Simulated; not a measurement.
# H3O (doublet): correlated methods under varied settings at distance H1–H2 along a hydrogen transfer = 0.931 Å

What do other methods and options give for H3O (doublet) at this geometry, and how long do they take?

Method: the settings change from run to run; program: unnamed code, Gaussian basis.

8 further runs of the same task are left out: 6 that didn't finish, 2 set aside as unsound or not needed.

### 1 The system

The geometry derives from fragments relaxed apart (PBE0/def2-TZVP) and kept rigid, so it is no stationary point. A hydrogen atom is moved between rigid fragments.

4 atoms, charge 0, spin multiplicity 2.

Atoms are counted from 1 here; the program's logs count them from 0.

Bond lengths: H2–O3 1.021 Å, O3–H4 0.973 Å. Angles: H2–O3–H4 105.0°.

### 2 CCSD on ROHF/6-31++G**

Input file in.yaml:

```yaml
crystal:
  periodic: [false, false, false]
  atoms:
    - {symbol: H, position_ang: [-1.807821, 0.049803, 0.000000]}
    - {symbol: H, position_ang: [-0.876821, 0.049803, 0.000000]}
    - {symbol: O, position_ang: [0.144179, 0.049803, 0.000000]}
    - {symbol: H, position_ang: [0.396038, -0.890147, 0.000000]}
basis:
  gaussian: {orbitals: "6-31++G**"}
magnetization: {spin_polarized: false, initial_magnetization: 1}
correlation: {method: ccsd, electrons: valence, diis_vectors: 2}
scf: {lower_state_search: full}
```

The run is started by

```
$ dft run in.yaml --threads 1 --pin off --events-out ev --progress --plain --max-ram 2393MiB
```

The program printed, cut to the lines that bear on the results:

```text
Functional definition: HF
  name "HF"
  cite "Fock, Z. Phys. 61, 126 (1930) doi:10.1007/BF01340294"
  parent pbe
[...]
337 factors; integrals over basis functions are off by at most 1.4e-3 eV
[...]
mean field -2081.18323628 eV, -76.4820732567 hartree, gradient 3.3e-6 eV, S^2 0.750000; 7 other end points of the search recorded, 0 dependent functions left out
[...]
determinant -2081.18323628 eV, -76.4820732567 hartree, with singles and doubles -2087.36699783 eV, -76.7093223021 hartree
determinant -2078.67822084 eV, -76.3900156371 hartree, with singles and doubles -2084.19050810 eV, -76.5925884575 hartree
1 core orbitals not correlated: weight in the atoms' cores, before any rotation towards them, 1.000 or more for the frozen orbitals, at most 0.000 for the correlated occupied ones
reference -2081.18323628 eV, -76.4820732567 hartree; 5, 4 occupied and 31, 32 virtual orbitals, 337 factors
second order -5.87213556 eV of doubles, -0.07742898 eV of singles
cycle   1  -6.17220830 eV  change   -2.0e-1 eV  update   1.8e-2
[...]
cycle  11  -6.19012490 eV  change    3.3e-6 eV  update   6.1e-6
Total energy: -2087.37336118 eV, -76.7095561510 hartree
```

Wall time 0.6 s (1 thread of AMD EPYC 9R45, shared host).

From the report: correlation -6.1901 eV; T1 0.024; largest double amplitude 0.04.

### 3 MRCISD+Q(relaxed)(7,4)/6-31G

in.yaml, as its differences from that of step 2:

```diff
@@ -8,5 +8,5 @@
 basis:
-  gaussian: {orbitals: "6-31++G**"}
+  gaussian: {orbitals: 6-31G}
 magnetization: {spin_polarized: false, initial_magnetization: 1}
-correlation: {method: ccsd, electrons: valence, diis_vectors: 2}
-scf: {lower_state_search: full}
+correlation: {method: fic_mrcisd_q_relaxed, electrons: outside_noble_gas, active_space: {window: {electrons: 7, orbitals: 4}}}
+accuracy: high
```

Launched as before.

The program printed, cut to the lines that bear on the results:

```text
Functional definition: HF
  name "HF"
  cite "Fock, Z. Phys. 61, 126 (1930) doi:10.1007/BF01340294"
  parent pbe
[...]
282 factors; integrals over basis functions are off by at most 3.9e-9 eV
[...]
mean field -2079.95485659 eV, -76.4369311356 hartree, gradient 2.4e-8 eV, S^2 0.750000; 3 other end points of the search recorded, 0 dependent functions left out
reference -2079.95485659 eV, -76.4369311356 hartree; 6, 5 occupied and 9, 10 virtual orbitals, 282 factors
state -2079.95485659 eV, -76.4369311356 hartree
contracted CI cycle   1: correlation 0.00000000 eV, 0.0000000000 hartree, residual 1.88e1 eV
contracted CI cycle   2: correlation -3.63188274 eV, -0.1334692291 hartree, residual 3.45e0 eV
contracted CI cycle   3: correlation -3.80944451 eV, -0.1399945037 hartree, residual 1.20e0 eV
contracted CI cycle   4: correlation -3.83142353 eV, -0.1408022176 hartree, residual 3.99e-1 eV
[...]
contracted CI cycle   6: correlation -3.83432152 eV, -0.1409087170 hartree, residual 3.99e-2 eV
contracted CI cycle   7: correlation -3.83435077 eV, -0.1409097916 hartree, residual 1.47e-2 eV
contracted CI cycle   8: correlation -3.83435456 eV, -0.1409099311 hartree, residual 4.45e-3 eV
contracted CI cycle   9: correlation -3.83435488 eV, -0.1409099428 hartree, residual 1.05e-3 eV
contracted CI cycle  10: correlation -3.83435490 eV, -0.1409099435 hartree, residual 2.55e-4 eV
contracted CI cycle  11: correlation -3.83435490 eV, -0.1409099435 hartree, residual 6.88e-5 eV
contracted CI cycle  12: correlation -3.83435490 eV, -0.1409099435 hartree, residual 2.35e-5 eV
contracted CI cycle  13: correlation -3.83435490 eV, -0.1409099435 hartree, residual 8.25e-6 eV
contracted CI cycle  14: correlation -3.83435490 eV, -0.1409099435 hartree, residual 2.45e-6 eV
state -2079.95485659 eV, -76.4369311356 hartree; corrected -2083.97909585 eV, -76.5848192008 hartree
WARN: 3 active orbitals are nearly empty or full. The corrections depend on them more than the energy does, and are more stable in an active space without them
Total energy: -2083.97909585 eV, -76.5848192008 hartree
```

Wall time 0.36 s (1 thread of AMD EPYC 9R45, shared host).

From the report: 3 determinants; active occupations 2.00, 2.00, 2.00, 1.00. The report marks this result as in doubt.

### 4 MRCISD+Q(relaxed)(5,3)/STO-3G

in.yaml, as its differences from that of step 3:

```diff
@@ -8,5 +8,4 @@
 basis:
-  gaussian: {orbitals: 6-31G}
+  gaussian: {orbitals: STO-3G}
 magnetization: {spin_polarized: false, initial_magnetization: 1}
-correlation: {method: fic_mrcisd_q_relaxed, electrons: outside_noble_gas, active_space: {window: {electrons: 7, orbitals: 4}}}
-accuracy: high
+correlation: {method: fic_mrcisd_q_relaxed, electrons: outside_noble_gas, active_space: {window: {electrons: 5, orbitals: 3}}}
```

The command is unchanged.

The program printed, cut to the lines that bear on the results:

```text
Functional definition: HF
  name "HF"
  cite "Fock, Z. Phys. 61, 126 (1930) doi:10.1007/BF01340294"
  parent pbe
[...]
104 factors; integrals over basis functions are off by at most 6.9e-6 eV
[...]
mean field -2051.65287473 eV, -75.3968524861 hartree, gradient 1.5e-6 eV, S^2 0.750000; 3 other end points of the search recorded, 0 dependent functions left out
reference -2051.65287473 eV, -75.3968524861 hartree; 6, 5 occupied and 2, 3 virtual orbitals, 104 factors
state -2051.65287473 eV, -75.3968524861 hartree
contracted CI cycle   1: correlation 0.00000000 eV, 0.0000000000 hartree, residual 9.35e0 eV
contracted CI cycle   2: correlation -1.64851122 eV, -0.0605816701 hartree, residual 2.00e0 eV
contracted CI cycle   3: correlation -1.74165177 eV, -0.0640045221 hartree, residual 8.46e-1 eV
contracted CI cycle   4: correlation -1.75768667 eV, -0.0645937938 hartree, residual 2.47e-1 eV
contracted CI cycle   5: correlation -1.75912810 eV, -0.0646467651 hartree, residual 7.50e-2 eV
contracted CI cycle   6: correlation -1.75925505 eV, -0.0646514307 hartree, residual 2.12e-2 eV
contracted CI cycle   7: correlation -1.75926368 eV, -0.0646517477 hartree, residual 5.28e-3 eV
contracted CI cycle   8: correlation -1.75926442 eV, -0.0646517748 hartree, residual 1.30e-3 eV
contracted CI cycle   9: correlation -1.75926446 eV, -0.0646517763 hartree, residual 4.05e-4 eV
state -2051.65287473 eV, -75.3968524861 hartree; corrected -2053.48407141 eV, -75.4641477227 hartree
WARN: 2 active orbitals are nearly empty or full. The corrections depend on them more than the energy does, and are more stable in an active space without them
Total energy: -2053.48407141 eV, -75.4641477227 hartree
```

Wall time 0.24 s (1 thread of AMD EPYC 9R45, shared host).

From the report: 2 determinants; active occupations 2.00, 2.00, 1.00. The report marks this result as in doubt.

### 5 CCSDT(Q)/B/6-31G

Input file in.yaml:

```yaml
crystal:
  periodic: [false, false, false]
  atoms:
    - {symbol: H, position_ang: [-1.807821, 0.049803, 0.000000]}
    - {symbol: H, position_ang: [-0.876821, 0.049803, 0.000000]}
    - {symbol: O, position_ang: [0.144179, 0.049803, 0.000000]}
    - {symbol: H, position_ang: [0.396038, -0.890147, 0.000000]}
basis:
  gaussian: {orbitals: 6-31G}
magnetization: {spin_polarized: true, initial_magnetization: 1}
hamiltonian: {xc: {name: r2SCAN}}
correlation: {method: ccsdt_q_b, electrons: valence}
scf: {lower_state_search: full}
output: {forces: true}
```

Same command.

The program printed, cut to the lines that bear on the results:

```text
Functional definition: r2SCAN
  name "r2SCAN"
  cite "Furness, Kaplan, Ning, Perdew & Sun, J. Phys. Chem. Lett. 11, 8208 (2020) doi:10.1021/acs.jpclett.0c02405"
  cite "Furness, Kaplan, Ning, Perdew & Sun, J. Phys. Chem. Lett. 11, 9248 (2020) doi:10.1021/acs.jpclett.0c03077"
  parent r2scan
[...]
269 factors; integrals over basis functions are off by at most 2.8e-8 eV
[...]
mean field -2090.65610092 eV, -76.8301946113 hartree, gradient 2.6e-6 eV, S^2 0.755263; 8 other end points of the search recorded, 0 dependent functions left out
1 core orbitals not correlated: weight in the atoms' cores, before any rotation towards them, 1.000 or more for the frozen orbitals, at most 0.000 for the correlated occupied ones
reference -2079.96148878 eV, -76.4371748643 hartree; 5, 4 occupied and 9, 10 virtual orbitals, 269 factors
second order -3.74705628 eV of doubles, -0.10954780 eV of singles
cycle   1  -3.84449907 eV  change    1.2e-2 eV  update   4.5e-2
[...]
cycle  13  -4.04781503 eV  change   -6.4e-7 eV  update   5.7e-7
perturbative correction -0.01389526 eV, -0.0005106412 hartree
[...]
Total energy: -2084.02319907 eV, -76.5864399641 hartree
Atom 0 at    -1.807821     0.049803     0.000000 Å, force    -2.504095    -0.105285     0.000000 eV/Å
Atom 1 at    -0.876821     0.049803     0.000000 Å, force     0.546388     0.398774     0.000000 eV/Å
Atom 2 at     0.144179     0.049803     0.000000 Å, force     1.592224     0.269937     0.000000 eV/Å
Atom 3 at     0.396038    -0.890147     0.000000 Å, force     0.365483    -0.563426     0.000000 eV/Å
Dipole moment:    -0.216904    -0.407376    -0.000000 e Å
```

Wall time 7.5 s (1 thread of AMD EPYC 9R45, shared host).

From the report: ⟨S²⟩ of the determinant 0.755 (pure doublet: 0.75); correlation -4.0617 eV; T1 0.016; largest double amplitude 0.05. The orbitals are Kohn-Sham ones, so correlation energy and T1 don't compare with those on Hartree-Fock orbitals.

### 6 All runs side by side

Where basis and cores are those of an earlier FCI/6-31G run (-2084.0334 eV), and the state is the same kind, the miss against it is given. † marks a result that the program doubts.

```
                                level         correlated  functions  energy (eV)  from FCI (meV)    time
               CCSD on ROHF/6-31++G**            valence         37   -2087.3734                   0.6 s
       MRCISD+Q(relaxed)(7,4)/6-31G †  outside noble gas         15   -2083.9791            54.3  0.36 s
      MRCISD+Q(relaxed)(5,3)/STO-3G †  outside noble gas          8   -2053.4841                  0.24 s
CCSDT(Q)/B/6-31G (on r2SCAN orbitals)            valence         15   -2084.0232            10.2   7.5 s
```

### 7 Results

| quantity | value |
| --- | --- |
| runs | 4 |
| quickest | MRCISD+Q(relaxed)(5,3)/STO-3G †, 0.24 s |
| slowest | CCSDT(Q)/B/6-31G (on r2SCAN orbitals), 7.5 s |

What this shows: Total energies in different bases, with other cores or another treatment of relativity can't be set against each other. CCSDT(Q)/B/6-31G (on r2SCAN orbitals) took 31 times as long as MRCISD+Q(relaxed)(5,3)/STO-3G †; the jobs differ in more than the method. Among the correlated runs with a miss given, it spans +10 to +54 meV. Cores frozen from Kohn-Sham orbitals shift the total energy.
